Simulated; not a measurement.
# Phonon frequencies of one halide, zinc-blende CuI, at X and L

Method: r²SCAN (plane waves, PAW). References are measured values.

Values in cm⁻¹.

| solid | reference | r²SCAN | error (%) |
|---|---|---|---|
| zinc-blende CuI (L LA) | 103 | 107 | +3.9 |
| zinc-blende CuI (X TA) | 49 | 50 | +2.0 |
| zinc-blende CuI (L LO) | 145 | 142 | -2.1 |
| zinc-blende CuI (L TA) | 45 | 37 | -17.8 |
| zinc-blende CuI (L TO) | 135 | 136 | +0.7 |
| zinc-blende CuI (X LO) | 144 | 130 | -9.7 |
| zinc-blende CuI (X TO) | 141 | 142 | +0.7 |
| zinc-blende CuI (X LA) | 124 | 123 | -0.8 |

Over these 8 values the mean error is -2.9 %, the mean absolute error 4.7 % (median 2.1 %), and the worst case zinc-blende CuI (L TA) at -17.8 %; the value is too high in 4 of 8 cases.

Spin–orbit coupling is left out, also for the solids with elements from indium on (zinc-blende CuI); its size isn't shown.

Differences are worked out from the printed values.

Each level is taken at its own relaxed cell. The program's density-functional and Hartree–Fock values are scalar-relativistic unless marked +SOC, with PAW data made under PBE.

The program's runs of these crystals have no spin polarisation.

References as tabulated in arXiv:2305.18931.

The program is an electronic-structure code.
